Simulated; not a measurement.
We consider bcc Cs, described by PBEsol (PAW).

Settings: plane-wave cutoff 520 eV, 14×14×14 k mesh, Fermi–Dirac smearing 0.05 eV, scalar-relativistic PAW data made under PBE.

A third-order Birch–Murnaghan fit to the energies gives V0 = 108.643 Å³/atom, B0 = 2.1 GPa, B′ = 3.2.

```csv
V (Å³/atom),P (GPa)
102.131,(withheld)
104.304,0.089
106.477,0.043
108.650,0.000
110.823,(withheld)
112.996,-0.076
115.169,(withheld)
```

Question: Estimate the withheld pressures from this fit; the answers are the runs' own values.

Answer: 
- 102.131, P (GPa): 0.140
- 110.823, P (GPa): -0.040
- 115.169, P (GPa): -0.109

The formula P = (3/2) B0 (x^(7/3) − x^(5/3)) [1 + (3/4)(B′ − 4)(x^(2/3) − 1)] with x = V0/V meets the computed pressures within 0.01 GPa when these rounded values are put in.

Measured, for comparison: bulk modulus 2.1 GPa (corrected for temperature and zero-point phonon effects, sources range from 2.1 to 2.3; as tabulated in Levämäki et al. (2014), arXiv:1402.3671); equilibrium volume per atom 110.12 Å³/atom (low-temperature or extrapolated to 0 K; zero-point anharmonic expansion removed; as tabulated in Csonka et al. (2009), arXiv:0903.4037). Computed less measured: bulk modulus +0.0 % (+0.0 % to -9 % over the range), equilibrium volume per atom -1.3 %.

Spin–orbit coupling is not included.

Static lattice: no zero-point or thermal effects.

Computing time: about 60 core-seconds (a rough figure).
